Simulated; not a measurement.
# SiNH4 (quartet): inputs that go wrong at distance Si1–H5 along a hydrogen transfer = 2.070 Å

2 inputs are run for SiNH4 (quartet) as typed; the log has to tell whether the result can be used and what must change.

Computed with an electronic-structure code, Gaussian basis. Level: the settings change from run to run.

11 further runs of the same task are left out: 1 for a mislabelled method, 8 that didn't finish, 2 set aside as unsound or not needed.

### Step 1. The system

The geometry derives from fragments relaxed apart (PBE0/def2-TZVP) and kept rigid, so it is no stationary point. A hydrogen atom is moved between rigid fragments.

6 atoms, charge 0, spin multiplicity 4.

Atoms are counted from 1 here; the program's logs count them from 0.

Bond lengths: Si1–H2 1.485 Å, Si1–H3 1.485 Å, Si1–H4 1.485 Å, H5–N6 1.137 Å. Angles: H2–Si1–H3 109.5°, H2–Si1–H4 109.5°, H3–Si1–H4 109.5°.

### Step 2. Try 1

in.yaml reads:

```yaml
crystal:
  periodic: [false, false, false]
  atoms:
    - {symbol: Si, position_ang: [-0.986679, 0.000000, 0.000000]}
    - {symbol: H, position_ang: [-1.481550, 1.399708, 0.000000]}
    - {symbol: H, position_ang: [-1.481550, -0.699854, 1.212183]}
    - {symbol: H, position_ang: [-1.481550, -0.699854, -1.212183]}
    - {symbol: H, position_ang: [1.083321, 0.000000, 0.000000]}
    - {symbol: N, position_ang: [2.220321, 0.000000, 0.000000]}
basis:
  gaussian: {orbitals: STO-3G}
magnetization: {spin_polarized: false, initial_magnetization: 3}
correlation: {method: sc_nevpt2, electrons: outside_noble_gas, active_space: {window: {electrons: 3, orbitals: 4}}}
accuracy: high
output: {forces: true}
```

On the command line:

```
> dft run in.yaml --threads 1 --pin off --events-out ev --progress --plain --max-ram 2393MiB
```

Standard output:

```text
Functional definition: HF
  name "HF"
  cite "Fock, Z. Phys. 61, 126 (1930) doi:10.1007/BF01340294"
  parent pbe
  exchange = exact_x
  correlation = 0
296 factors; integrals over basis functions are off by at most 4.0e-8 eV
mean field evaluation 1: about -9292.9828 eV, gradient 7.8e0 eV
mean field evaluation 2: about -9293.0044 eV, gradient 7.8e0 eV
mean field evaluation 4: about -9293.4522 eV, gradient 5.5e-1 eV
mean field evaluation 8: about -9293.4564 eV, gradient 1.2e-2 eV
mean field -9293.45637668 eV, -341.5282225121 hartree, gradient 1.0e-8 eV, S^2 3.750000; 0 other end points of the search recorded, 0 dependent functions left out
reference -9293.45637668 eV, -341.5282225121 hartree; 14, 11 occupied and 4, 7 virtual orbitals, 296 factors
state -9293.45637668 eV, -341.5282225121 hartree
state -9293.45637668 eV, -341.5282225121 hartree; corrected -9295.01918891 eV, -341.5856548023 hartree
WARN: 1 active orbitals are nearly empty or full. The corrections depend on them more than the energy does, and are more stable in an active space without them
the calculation of the forces begins
Error: an active orbital is full or empty, and SC-NEVPT2 has no forces then: leave it out of the active space
```

Wall time 0.18 s (1 thread of INTEL XEON PLATINUM 8581C at 2.30GHz, shared host).

**Diagnosis.** The run stopped with an error. It says: «an active orbital is full or empty, and SC-NEVPT2 has no forces then: leave it out of the active space». Cure: drop the forces, or choose an active space whose orbitals are all partly filled.

### Step 3. Try 2

in.yaml reads:

```yaml
crystal:
  periodic: [false, false, false]
  atoms:
    - {symbol: Si, position_ang: [-0.986679, 0.000000, 0.000000]}
    - {symbol: H, position_ang: [-1.481550, 1.399708, 0.000000]}
    - {symbol: H, position_ang: [-1.481550, -0.699854, 1.212183]}
    - {symbol: H, position_ang: [-1.481550, -0.699854, -1.212183]}
    - {symbol: H, position_ang: [1.083321, 0.000000, 0.000000]}
    - {symbol: N, position_ang: [2.220321, 0.000000, 0.000000]}
basis:
  gaussian: {orbitals: cc-pVDZ}
magnetization: {spin_polarized: false, initial_magnetization: 3}
correlation: {method: ccsd_t, frozen_orbitals: {Si: 9}}
output: {forces: true}
```

Launched as before.

Standard output:

```text
Functional definition: HF
  name "HF"
  cite "Fock, Z. Phys. 61, 126 (1930) doi:10.1007/BF01340294"
  parent pbe
  exchange = exact_x
  correlation = 0
Error: "frozen_orbitals" has no count for H
```

It took 0.03 s on 1 thread of INTEL XEON PLATINUM 8581C at 2.30GHz, shared host.

Diagnosis: The run was refused. The frozen-orbital counts are incomplete or too large. To mend it, leave frozen_orbitals out, or give each element a count that its core has.

### Step 4. How the runs ended

```csv
try,level,ended,cause,time
1,"NEVPT2(3,4)/STO-3G",stopped by an error,"an active orbital is full or empty, and SC-NEVPT2 has no forces then: leave it out of the active space",0.18 s
2,CCSD(T) on ROHF/cc-pVDZ,refused,the frozen-orbital counts are incomplete or too large,0.03 s
```

1 stopped by an error, 1 refused.

Hardware used for the timed run behind this: one thread of Intel Xeon Platinum 8581C. The machine was shared with other jobs. The program was a development build.
